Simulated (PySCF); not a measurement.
neopentane: ΔSCF against reference XPS values

The experiment to reproduce (core binding energies): C 1s of C1/C3/C4/C5 290.37 eV [1]; C 1s of C2 290.66 eV [1]. Sources and the comparison follow the method.

Neopentane, C₅H₁₂.
Bonds: C1–C2, C2–C3, C2–C4, C2–C5. Hydrogens: H6, H7, H8 on C1; H9, H10, H11 on C3; H12, H13, H14 on C4; H15, H16, H17 on C5.

Computed, not measured: PySCF 2.14.0, delta-SCF UKS SCAN, pcX-2 on the ionised atom, pcseg-1 elsewhere, spin-free X2C. These are vertical core ionisation energies against the vacuum level, from separate self-consistent calculations with and without the core hole.

```tsv
atom	environment	level	this calculation (eV)	reference (eV)	difference (eV)	source
C1/C3/C4/C5	methyl carbon	C 1s	290.20	290.37	-0.17	[1]
C2	quaternary sp3 carbon	C 1s	290.47	290.66	-0.19	[1]
```

[1] measured, gas; Wang, Chong, Molecules 2025, 30, 2887 (The role of exchange energy in modeling core-electron binding energies of strongly polar bonds) Note: vertical.

How far is it from the measured entries?

Over the 2 different measured values (2 distinct lines) the mean signed difference is -0.18 eV, the mean unsigned one 0.18 eV and the largest 0.19 eV. The calculation is vertical and has no vibrational structure, and measured positions depend on the energy calibration.

Lowest listed C 1s: C1/C3/C4/C5, bonded to C and 3 H. Highest, 0.27 eV above it: C2, bonded to 4 C.

The first atom of each set that the bonding makes equivalent was ionised and stands for the set. Isolated species at its GFN2-xTB geometry, gas phase.

Timing: the PySCF run behind this (17 atoms in its input) took 20 s (wall time) on one thread (processor not recorded).
